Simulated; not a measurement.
# SiF− (singlet): from Hartree-Fock to the top rungs at distance Si1–F2 = 4.568 Å, aug-cc-pVDZ, part 2 of 2

Gaussian basis; aug-cc-pVDZ, core rule «outside noble gas», up to 6 orbitals frozen. Earlier steps stand in the parts before.

### 7 CCSDT(Q) on RHF

in.yaml

```yaml
crystal:
  periodic: [false, false, false]
  atoms:
    - {symbol: Si, position_ang: [0.000000, 0.000000, 0.000000]}
    - {symbol: F, position_ang: [0.000000, 0.000000, 4.568000]}
basis:
  gaussian: {orbitals: aug-cc-pVDZ}
total_charge: -1
magnetization: {spin_polarized: false}
correlation: {method: ccsdt_q, electrons: outside_noble_gas}
```

The run is started by

```
> dft run in.yaml --threads 1 --pin off --events-out ev --progress --plain --max-ram 2393MiB
```

The log of the run, shortened:

```text
Functional definition: HF
  name "HF"
  cite "Fock, Z. Phys. 61, 126 (1930) doi:10.1007/BF01340294"
  parent pbe
[...]
819 factors; integrals over basis functions are off by at most 1.1e-7 eV
[...]
mean field -10564.18653273 eV, -388.2266944149 hartree, gradient 1.4e-6 eV, S^2 0.000000; 10 other end points of the search recorded, 0 dependent functions left out; unrestricted orbitals would lower it
[...]
determinant -10564.18653273 eV, -388.2266944149 hartree, with singles and doubles -10572.84999684 eV, -388.5450708488 hartree
determinant -10563.76294613 eV, -388.2111278945 hartree, with singles and doubles -10572.50564671 eV, -388.5324162148 hartree
determinant -10564.18653273 eV, -388.2266944149 hartree, with singles and doubles -10572.93445746 eV, -388.5481747192 hartree
determinant -10563.76294613 eV, -388.2111278945 hartree, with singles and doubles -10572.64961663 eV, -388.5377070117 hartree
unrestricted determinant -10565.52300204 eV, -388.2758087563 hartree, S^2 1.0392
6 core orbitals not correlated: weight in the atoms' cores, before any rotation towards them, 1.000 or more for the frozen orbitals, at most 0.000 for the correlated occupied ones
reference -10564.18653273 eV, -388.2266944149 hartree; 6, 6 occupied and 38, 38 virtual orbitals, 819 factors
second order -8.03505507 eV of doubles, -0.00000000 eV of singles
cycle   1  -8.14091139 eV  change   -1.1e-1 eV  update   1.4e-1
[...]
cycle   9  -9.11452138 eV  change    9.2e-7 eV  update   6.2e-7
perturbative correction -0.01434626 eV, -0.0005272153 hartree
WARN: these amplitudes may be one of several solutions (largest doubles amplitude 0.81, level shift 0.00 eV)
Total energy: -10573.31540037 eV, -388.5621741129 hartree
```

Wall time 35 s (1 thread of Arm Neoverse V2, shared host); peak memory 0.44 GiB.

From the report: correlation -9.1289 eV; T1 0.022; largest double amplitude 0.81. The report flags that the cluster equations may have other roots.

### 8 CCSDT(Q) on UHF

in.yaml, as its differences from that of step 7:

```diff
@@ -8,3 +8,3 @@
 total_charge: -1
-magnetization: {spin_polarized: false}
+magnetization: {spin_polarized: true, initial_magnetization: 0}
 correlation: {method: ccsdt_q, electrons: outside_noble_gas}
```

Launched as before.

The log of the run, shortened:

```text
Functional definition: HF
  name "HF"
  cite "Fock, Z. Phys. 61, 126 (1930) doi:10.1007/BF01340294"
  parent pbe
[...]
819 factors; integrals over basis functions are off by at most 1.1e-7 eV
[...]
mean field -10565.52300205 eV, -388.2758087565 hartree, gradient 1.6e-6 eV, S^2 1.039224; 37 other end points of the search recorded, 0 dependent functions left out
determinant -10565.52300205 eV, -388.2758087565 hartree, with singles and doubles -10573.61144629 eV, -388.5730536000 hartree
determinant -10565.32056160 eV, -388.2683692073 hartree, with singles and doubles -10573.43228645 eV, -388.5664695974 hartree
determinant -10565.31002853 eV, -388.2679821241 hartree, with singles and doubles -10573.42187295 eV, -388.5660869081 hartree
determinant -10564.68818234 eV, -388.2451296980 hartree, with singles and doubles -10571.30656449 eV, -388.4883507561 hartree
[...]
determinant -10565.31002853 eV, -388.2679821241 hartree, with singles and doubles -10573.48620646 eV, -388.5684511212 hartree
determinant -10563.76294612 eV, -388.2111278944 hartree, with singles and doubles -10572.50206802 eV, -388.5322847003 hartree
6 core orbitals not correlated: weight in the atoms' cores, before any rotation towards them, 1.000 or more for the frozen orbitals, at most 0.000 for the correlated occupied ones
reference -10565.52300205 eV, -388.2758087565 hartree; 6, 6 occupied and 38, 38 virtual orbitals, 819 factors
second order -7.57456998 eV of doubles, -0.00000000 eV of singles
cycle   1  -7.60602222 eV  change   -3.1e-2 eV  update   1.3e-1
[...]
cycle   5  -8.68958596 eV  change    3.7e-8 eV  update   5.4e-7
perturbative correction -0.05152085 eV, -0.0018933562 hartree
WARN: the results are in doubt because among natural orbitals full CI differs from the method by +1.024 eV
Total energy: -10574.26410886 eV, -388.5970385069 hartree
In doubt: among natural orbitals full CI differs from the method by +1.024 eV
```

Run time: 2.6 min. Hardware: 1 thread of Arm Neoverse V2, shared host; peak memory 0.91 GiB.

From the report: ⟨S²⟩ of the determinant 1.039 (pure singlet: 0.00); correlation -8.7411 eV; T1 0.023; largest double amplitude 0.51. The program marks this result as in doubt; its last lines say why.

### 9 CASSCF and MRCISD+Q, 2 electrons in 2 orbitals

in.yaml, as its differences from that of step 8:

```diff
@@ -8,3 +8,2 @@
 total_charge: -1
-magnetization: {spin_polarized: true, initial_magnetization: 0}
-correlation: {method: ccsdt_q, electrons: outside_noble_gas}
+correlation: {method: fic_mrcisd_q, electrons: outside_noble_gas, active_space: {window: {electrons: 2, orbitals: 2}}}
```

Same command.

The log of the run, shortened:

```text
Functional definition: HF
  name "HF"
  cite "Fock, Z. Phys. 61, 126 (1930) doi:10.1007/BF01340294"
  parent pbe
[...]
489 factors; integrals over basis functions are off by at most 4.3e-4 eV
[...]
mean field -10564.18653061 eV, -388.2266943371 hartree, gradient 1.4e-6 eV, S^2 0.000000; 10 other end points of the search recorded, 0 dependent functions left out; unrestricted orbitals would lower it
reference -10564.18653061 eV, -388.2266943371 hartree; 12, 12 occupied and 38, 38 virtual orbitals, 489 factors
state -10564.69128739 eV, -388.2452438067 hartree
contracted CI cycle   1: correlation 0.00000000 eV, 0.0000000000 hartree, residual 3.12e1 eV
contracted CI cycle   2: correlation -7.37254809 eV, -0.2709361449 hartree, residual 4.55e0 eV
contracted CI cycle   3: correlation -7.63380078 eV, -0.2805370042 hartree, residual 1.46e0 eV
[...]
contracted CI cycle   7: correlation -7.47371863 eV, -0.2746540939 hartree, residual 1.01e-1 eV
contracted CI cycle   8: correlation -7.47387784 eV, -0.2746599447 hartree, residual 4.53e-2 eV
contracted CI cycle   9: correlation -7.47391402 eV, -0.2746612742 hartree, residual 1.70e-2 eV
contracted CI cycle  10: correlation -7.47391967 eV, -0.2746614817 hartree, residual 8.51e-3 eV
contracted CI cycle  11: correlation -7.47392112 eV, -0.2746615351 hartree, residual 4.08e-3 eV
contracted CI cycle  12: correlation -7.47392150 eV, -0.2746615492 hartree, residual 2.37e-3 eV
contracted CI cycle  13: correlation -7.47392162 eV, -0.2746615537 hartree, residual 1.28e-3 eV
state -10564.64299578 eV, -388.2434691226 hartree; corrected -10572.88829298 eV, -388.5464782059 hartree
state -10564.69128739 eV, -388.2452438067 hartree; corrected -10573.13824138 eV, -388.5556636401 hartree
the orbitals are reached from a further start. From the first start the search ends at -10564.64294439 eV, -388.2434672343 hartree
Total energy: -10573.13824138 eV, -388.5556636401 hartree
```

It took 2.5 s on 1 thread of Arm Neoverse V2, shared host.

From the report: 2 determinants; active occupations 1.00, 1.00.

### 10 CASSCF and NEVPT2, 2 electrons in 2 orbitals

in.yaml, as its differences from that of step 9:

```diff
@@ -8,2 +8,2 @@
 total_charge: -1
-correlation: {method: fic_mrcisd_q, electrons: outside_noble_gas, active_space: {window: {electrons: 2, orbitals: 2}}}
+correlation: {method: sc_nevpt2, electrons: outside_noble_gas, active_space: {window: {electrons: 2, orbitals: 2}}}
```

The command is unchanged.

The log of the run, shortened:

```text
Functional definition: HF
  name "HF"
  cite "Fock, Z. Phys. 61, 126 (1930) doi:10.1007/BF01340294"
  parent pbe
[...]
489 factors; integrals over basis functions are off by at most 4.3e-4 eV
[...]
mean field -10564.18653061 eV, -388.2266943371 hartree, gradient 1.4e-6 eV, S^2 0.000000; 10 other end points of the search recorded, 0 dependent functions left out; unrestricted orbitals would lower it
reference -10564.18653061 eV, -388.2266943371 hartree; 12, 12 occupied and 38, 38 virtual orbitals, 489 factors
state -10564.69128739 eV, -388.2452438067 hartree
state -10564.69128739 eV, -388.2452438067 hartree; corrected -10572.71535776 eV, -388.5401229538 hartree
state -10564.64299578 eV, -388.2434691226 hartree
state -10564.64299578 eV, -388.2434691226 hartree; corrected -10572.27808033 eV, -388.5240533045 hartree
state -10564.69128739 eV, -388.2452438067 hartree; corrected -10572.71535776 eV, -388.5401229538 hartree
the orbitals are reached from a further start. From the first start the search ends at -10564.64294439 eV, -388.2434672343 hartree
Total energy: -10572.71535776 eV, -388.5401229538 hartree
```

Run time: 1.8 s. Hardware: 1 thread of Arm Neoverse V2, shared host.

From the report: 2 determinants; active occupations 1.00, 1.00.

### 11 Misses and costs

No level here is safe as a reference; RCCSDT(Q) serves as a yardstick only. Rows without a time come out of other runs: HF, MP2 and CCSD of CCSD(T), CCSDT of CCSDT(Q), CASSCF and MRCISD of the multireference runs. The times of RCCSD(T), UCCSD(T) include forces.

Differences are taken before rounding.

| method | energy from the lowest RHF (meV) | from RCCSDT(Q) (meV) | time |
| --- | --- | --- | --- |
| RHF | 0.0 | +9128.9 |  |
| UHF | -1336.5 | +7792.4 |  |
| RMP2 | -8035.0 | +1093.9 |  |
| UMP2 | -8911.0 | +217.9 |  |
| CISD | -7786.0 | +1342.9 | 1.5 s |
| RCCSD | -8747.9 | +381.0 |  |
| UCCSD | -9488.5 | -359.7 |  |
| RCCSD(T) | -8997.7 | +131.2 | 3.1 s |
| UCCSD(T) | -9760.8 | -631.9 | 25 s |
| BCCD(T) | -9006.4 | +122.5 | 2 s |
| RCCSDT | -9114.5 | +14.3 |  |
| UCCSDT | -10026.1 | -897.2 |  |
| RCCSDT(Q) | -9128.9 | 0 | 35 s |
| UCCSDT(Q) | -10077.6 | -948.7 | 2.6 min |
| CASSCF pair | -504.8 | +8624.1 |  |
| NEVPT2 pair | -8528.8 | +600.0 | 1.8 s |
| MRCISD pair | -8169.1 | +959.8 |  |
| MRCISD+Q pair | -8951.7 | +177.2 | 2.5 s |

Among the levels timed on like hardware and quicker than the yardstick, those that no quicker one beats, quickest first: CISD (1.5 s, +1342.9 meV); NEVPT2 pair (1.8 s, +600.0 meV); BCCD(T) (2 s, +122.5 meV).

The program flags UCCSD(T), RCCSDT(Q), UCCSDT(Q) as in doubt (see the logs), so the zero of the table is itself unsure.

### 12 Results

The summary covers parts 1 to 2.

| quantity | value |
| --- | --- |
| RCCSDT(Q) below the RHF energy | -9.1289 eV |
| RMP2 from RCCSDT(Q) | +1093.9 meV |
| UMP2 from RCCSDT(Q) | +217.9 meV |
| RCCSD from RCCSDT(Q) | +381.0 meV |
| RCCSD(T) from RCCSDT(Q) | +131.2 meV |
| UCCSD(T) from RCCSDT(Q) | -631.9 meV |
| UCCSDT(Q) from RCCSDT(Q) | -948.7 meV |
| NEVPT2 pair from RCCSDT(Q) | +600.0 meV |
| MRCISD+Q pair from RCCSDT(Q) | +177.2 meV |
| T1 diagnostic | 0.023 |

What this shows: RCCSD(T) misses by +131.2 meV, 1.4 % of the correlation energy. CCSD(T) misses by +131.2 meV on the restricted determinant and by -631.9 meV on the unrestricted one; the two need not hold the same state or core. Warnings: restricted reference is unstable; spin contamination; large T1 diagnostic.
